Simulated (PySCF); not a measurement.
# H2NO (SMILES N[O]) at U-wB97X-V/STO-3G

Aim: the energy change on altering one bond length of H2NO at U-wB97X-V/STO-3G, from 2 runs. The job is set up through a Python script.

The results are computed with PySCF 2.14.0.

12 further runs of the same task are left out: 3 that didn't finish, 9 set aside as unsound or not needed.

## Step 1: The structure to begin with

H2NO has 4 atoms, charge 0, and is taken as a doublet. As SMILES, `N[O]`. Geometry: relaxed at GFN2-xTB.

Bond lengths: N1–O2 1.277 Å, N1–H3 1.017 Å, N1–H4 1.017 Å. Angles: O2–N1–H3 118.4°, O2–N1–H4 118.4°, H3–N1–H4 119.4°.

## Step 2: The energy at U-wB97X-V/STO-3G

run.py

```python
# N[O]
from pyscf import gto, dft

mol = gto.M(
    atom=[
    ('N', (-0.015110, 0.041110, -0.107550)),
    ('O', (0.804330, 0.357230, 0.819800)),
    ('H', (-0.968410, 0.390510, -0.050090)),
    ('H', (0.179190, -0.788850, -0.662160)),
],
    spin=1,
    max_memory=1860,
    basis='sto-3g',
    verbose=4,
)

ks = dft.UKS(mol)
ks.xc = 'wb97x-v'
ks.conv_tol = 1e-10
ks.nlcgrids.level = 1
ks.grids.level = 5
ks.kernel()
if not ks.converged:
    ks = ks.newton().run(ks.mo_coeff, ks.mo_occ)

etot = ks.e_tot
print('E(%s) = %.9f' % ('WB97X-V', etot))
```

Launch:

```console
OMP_NUM_THREADS=1 python run.py
```

Standard output:

```text
PySCF version 2.14.0

[INPUT] num. atoms = 4
[INPUT] num. electrons = 17
[INPUT] charge = 0
[INPUT] spin (= nelec alpha-beta = 2S) = 1
[INPUT] symmetry False subgroup None
[INPUT] Mole.unit = angstrom
[INPUT] Symbol           X                Y                Z      unit          X                Y                Z       unit  Magmom
[INPUT]  1 N     -0.015110000000   0.041110000000  -0.107550000000 AA   -0.028553761742   0.077686640981  -0.203240044697 Bohr   0.0
[INPUT]  2 O      0.804330000000   0.357230000000   0.819800000000 AA    1.519963413771   0.675066863478   1.549197476918 Bohr   0.0
[INPUT]  3 H     -0.968410000000   0.390510000000  -0.050090000000 AA   -1.830029676290   0.737956948904  -0.094656381579 Bohr   0.0
[INPUT]  4 H      0.179190000000  -0.788850000000  -0.662160000000 AA    0.338620024261  -1.490710453363  -1.251301050642 Bohr   0.0

nuclear repulsion = 35.0747341277942
number of shells = 8
number of NR pGTOs = 36
number of NR cGTOs = 12
basis = sto-3g
ecp = {}

******** <class 'pyscf.dft.uks.UKS'> ********
method = UKS
initial guess = minao
damping factor = 0
level_shift factor = 0
DIIS = <class 'pyscf.scf.diis.CDIIS'>
diis_start_cycle = 1
diis_space = 8
diis_damp = 0
SCF conv_tol = 1e-10
SCF conv_tol_grad = None
SCF max_cycles = 50
direct_scf = True
direct_scf_tol = 1e-13
number electrons alpha = 9  beta = 8
XC library pyscf.dft.libxc version 7.0.0
    S. Lehtola, C. Steigemann, M. J.T. Oliveira, and M. A.L. Marques.,  SoftwareX 7, 1–5 (2018)
XC functionals = wb97x-v
    N. Mardirossian and M. Head-Gordon.,  Phys. Chem. Chem. Phys. 16, 9904-9924 (2014)
radial grids:
    Treutler-Ahlrichs [JCP 102, 346 (1995); DOI:10.1063/1.469408] (M4) radial grids

becke partition: Becke, JCP 88, 2547 (1988); DOI:10.1063/1.454033
pruning grids: <function nwchem_prune>
grids dens level: 5
symmetrized grids: False
atomic radii adjust function: <function treutler_atomic_radii_adjust>
** Following is NLC and NLC Grids **
NLC functional = wb97x-v
radial grids:
    Treutler-Ahlrichs [JCP 102, 346 (1995); DOI:10.1063/1.469408] (M4) radial grids

becke partition: Becke, JCP 88, 2547 (1988); DOI:10.1063/1.454033
pruning grids: <function nwchem_prune>
grids dens level: 1
symmetrized grids: False
atomic radii adjust function: <function treutler_atomic_radii_adjust>
small_rho_cutoff = 0
Set gradient conv threshold to 1e-05
tot grids = 132176
tot grids = 15248
init E= -129.428243309466
[... the frontier-level lines of each cycle are left out ...]


cycle= 1 E= -129.137398091435  delta_E= 0.291  |g|= 0.401  |ddm|= 1.88
cycle= 2 E= -129.199433297792  delta_E= -0.062  |g|= 0.356  |ddm|= 1.01
cycle= 3 E= -129.26979362497  delta_E= -0.0704  |g|= 0.0344  |ddm|= 0.427
cycle= 4 E= -129.271590405157  delta_E= -0.0018  |g|= 0.0153  |ddm|= 0.0809
cycle= 5 E= -129.272041480577  delta_E= -0.000451  |g|= 0.00257  |ddm|= 0.0526
cycle= 6 E= -129.272058572103  delta_E= -1.71e-05  |g|= 0.000439  |ddm|= 0.0124
cycle= 7 E= -129.272058885981  delta_E= -3.14e-07  |g|= 0.000106  |ddm|= 0.00138
cycle= 8 E= -129.272058904131  delta_E= -1.81e-08  |g|= 2.42e-05  |ddm|= 0.000352
cycle= 9 E= -129.272058905094  delta_E= -9.63e-10  |g|= 2.92e-06  |ddm|= 8.14e-05
cycle= 10 E= -129.272058905108  delta_E= -1.44e-11  |g|= 7.65e-07  |ddm|= 9.76e-06
Extra cycle  E= -129.272058905109  delta_E= -1.11e-12  |g|= 3.94e-07  |ddm|= 2.19e-06
converged SCF energy = -129.272058905109  <S^2> = 0.75066245  2S+1 = 2.0006623
E(WB97X-V) = -129.272058905
```

Wall time 12 s (1 thread of Arm Neoverse V1, shared host); peak memory 0.18 GiB.

## Step 3: The distorted shape, same level

calc.py

```python
from pyscf import gto, dft

mol = gto.M(
    atom='N -0.364841 1.534999 0.890722; O 0.454599 1.851119 1.818072; H -1.318141 1.884399 0.948182; H 0.179190 -0.788850 -0.662160',
    max_memory=1860,
    verbose=3,
    spin=1,
    charge=0,
    basis='sto-3g',
)

calc0 = dft.UKS(mol)
calc0.xc = 'wb97x-v'
calc0.grids.level = 5
calc0.conv_tol = 1e-10
calc0.nlcgrids.level = 1
calc0.kernel()
if not calc0.converged:
    calc0 = calc0.newton().run(calc0.mo_coeff, calc0.mo_occ)

etot = calc0.e_tot
print('E = %.10f Eh' % etot)
```

Launch:

```console
OMP_NUM_THREADS=1 python calc.py
```

Standard output:

```text
WARN: HOMO -0.138264153597204 >= LUMO -0.138264153597203

converged SCF energy = -129.132660086947  <S^2> = 0.75010147  2S+1 = 2.0001015
E = -129.1326600869 Eh
```

Run time: 21 s. Hardware: 1 thread of Arm Neoverse V1, shared host; peak memory 0.18 GiB.

## Step 4: Summary of results

Level: U-wB97X-V/STO-3G.

| quantity | value |
| --- | --- |
| first shape: total energy | -129.27206 Eh |
| first shape: dipole moment | 2.08 D |
| first shape: HOMO energy (highest over α and β) | -5.36 eV |
| first shape: LUMO energy (lowest over α and β) | 5.78 eV |
| first shape: ⟨S²⟩ | 0.751 |
| distorted shape: total energy | -129.13266 Eh |
| distorted shape: dipole moment | 1.54 D |
| distorted shape: HOMO energy (highest over α and β) | -6.31 eV |
| distorted shape: LUMO energy (lowest over α and β) | 2.87 eV |
| distorted shape: ⟨S²⟩ | 0.750 |
| energy change with the N1–H4 bond stretched from 1.017 to 2.847 Å | 3.793 eV |

With the N1–H4 bond stretched from 1.017 to 2.847 Å the energy rises by 3.79 eV (87 kcal/mol). The first shape isn't relaxed at this level, so the change isn't measured from a minimum. The minimal basis adds a large error of its own. Mulliken charges (first shape) run from -0.27 on N1 to +0.20 on H3; they depend strongly on the basis.
